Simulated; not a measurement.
**CF radical: energies up the ladder**

The task, for CF radical: energies up the ladder. Spin multiplicity 2.

Computed with an electronic-structure code (the levels named in each step, unless a step's input says otherwise).

## 1. The structure to begin with

Bond lengths: C1–F2 1.275 Å.

Structure file:

```xyz
2

C     0.0000    0.0000    0.0000
F     0.0000    0.0000    1.2747
```

## 2. A rough first relaxation, PBE-D4/def2-SVP

The input, input.yaml:

```yaml
crystal:
  periodic: [false, false, false]
  atoms:
    - { symbol: C, position_ang: [0.0, 0.0, 0.0] }
    - { symbol: F, position_ang: [0.0, 0.0, 1.27467] }
magnetization:
  spin_polarized: true
  initial_magnetization: 1
basis:
  gaussian: { orbitals: def2-SVP }
hamiltonian:
  xc: pbe
  dispersion: d4
relax:
  f_tol: 0.03
  max_steps: 200
```

Started as:

```sh
$ dft run input.yaml --threads 1 --pin off --max-ram 2560MiB --backend cpu --events-out ev --progress --plain --runs-dir out
```

Further steps of the session: Relaxation, PBE0-D4/def2-TZVPP; Frequencies, PBE0-D4/def2-TZVPP; Single point, PBE-D4/def2-TZVPP; Single point, r2SCAN-D4/def2-TZVPP; Single point, B3LYP-D4/def2-TZVPP; Single point, wB97M-V/def2-TZVPP; Single point, B2PLYP/def2-TZVPP; Single point, LDA/def2-TZVPP; Single point, PBE0-D4/def2-SVP; Single point, PBE-D4/def2-SVP; Single point, CCSD(T)/def2-TZVPP; Single point, CCSD(T)/def2-QZVPP.

Before running it: what results should come out? Wanted: C1–F2 at PBE0-D4/def2-TZVPP; frequencies at PBE0-D4/def2-TZVPP; energy at CCSD(T)/CBS.

The runs gave:

| quantity | value |
| --- | --- |
| C1–F2 at PBE0-D4/def2-TZVPP | 1.268 Å |
| frequencies at PBE0-D4/def2-TZVPP | 1338 cm⁻¹ |
| energy at CCSD(T)/CBS | -3746.143 eV |

In words: Against the measured dipole moment of CF, 0.65 D (Liu, Meijer, Perez-Rios, Phys. Chem. Chem. Phys. 22 (2020) 24191), the calculated 0.80 D is off by +23.5 %. That is PBE0-D4/def2-TZVPP. No mode is imaginary, so the geometry is a minimum. These totals serve in differences with atoms or fragments at the same level; alone they don't rank the methods.

**Sources of the measured values.**

From Liu, Meijer, Perez-Rios, Phys. Chem. Chem. Phys. 22 (2020) 24191, for the gas of CF: dipole moment 0.65 D.

Cost: 13 of the runs behind this (inputs of 2 atoms) took 1.4 to 28 s of wall time each (median 3.1 s), on one thread of Arm Neoverse N1 or Intel Xeon at 2.5 GHz (Skylake/Cascade Lake). For example: PBE0-D4/def2-SVP single point, 1.4 s; B3LYP-D4/def2-TZVPP single point, 2 s; PBE-D4/def2-TZVPP single point, 2 s; wB97M-V/def2-TZVPP single point, 4.6 s; CCSD(T)/def2-TZVPP single point, 6.6 s; CCSD(T)/def2-QZVPP single point, 28 s. The times give a sense of scale, and aren't a controlled comparison. The hosts were shared, and the program was a development build.
